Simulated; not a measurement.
**Relaxing thulium (hcp)**

The calculation used DFT, LDA (PW92), plane waves (420 eV) with PAW, scalar-relativistic. (PAW data from PBE, frozen cores regenerated.)

k-point mesh 10×10×6, Fermi-Dirac smearing 0.05 eV, starting moments 2.00, -2.00 μB. Cell and atoms relax.

Starting structure:

```
CELL_PARAMETERS angstrom
3.53750 0.00000 0.00000
-1.76875 3.06356 0.00000
0.00000 0.00000 5.55460
ATOMIC_POSITIONS crystal
Tm 0.33333 0.66667 0.25000
Tm 0.66667 0.33333 0.75000
```

**Question.** What cell does the relaxation end in?

**Answer.** P6_3/mmc (spin ignored) with a = 3.422 Å, c = 5.658 Å (c/a = 1.653); 28.70 Å³ per atom against 30.10 at the start (-4.7 %).

**Question.** How much energy does the relaxation gain?

**Answer.** 14.7 meV per atom.

**Question.** Which magnetic state does it end in?

**Answer.** antiferromagnetic, largest moment 1.22 μB in the atomic sphere; moments 1.22, -1.22 μB.


Open f shells have many self-consistent states, so the state found may not be the lowest.

Timing: the run behind this (2 atoms in its input) took 32 s on 4 threads (processor not recorded). The program was a development build.
